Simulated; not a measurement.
In the unnamed program at the PBEsol level (PAW), Bi in the A7 (α-As type) structure (R-3m) relaxes to a = 4.525 Å, c = 11.651 Å.

Electronic character: no gap, with almost no states at the Fermi level (zero-gap or semimetallic).

An equation-of-state fit gives a bulk modulus of 37.2 GPa. The relaxed-ion elastic constants in GPa are C11 = 72.4, C12 = 31.0, C13 = 27.5, C14 = -6.6, C33 = 41.6, C44 = 11.4. The elastic constants imply a Debye temperature near 120 K.

Measured, for comparison: V (Å³/atom) 35.13 [static lattice; 0 K; as given in K. Lejaeghere, V. Van Speybroeck, G. Van Oost et al., Critical reviews in solid state and materials sciences (2013), arXiv:1204.2733] against 34.43; B₀ (GPa) 32.1 [static lattice; 0 K; as given in K. Lejaeghere, V. Van Speybroeck, G. Van Oost et al., Critical reviews in solid state and materials sciences (2013), arXiv:1204.2733] against 37.2; C11 (GPa) 69.3 [0 K or low temperature; 4 K; as given in B. Arnaud, S. Lebègue, G. Raffy, Physical review. B. (2016), arXiv:1602.08959] against 72.4. The calculation is for a static lattice.

The cell was relaxed with PBEsol under the symmetry of its start. As this level gives no gap, shear constants depend on the k-mesh and smearing (Fermi–Dirac, 0.1 eV here). Axis ratios of metals converge slowly with the k-mesh, so a and c are less sure than the volume. Scalar-relativistic: spin–orbit coupling is off unless named, which matters more the heavier the elements.

Potentials: the later of the program's two PAW sets.
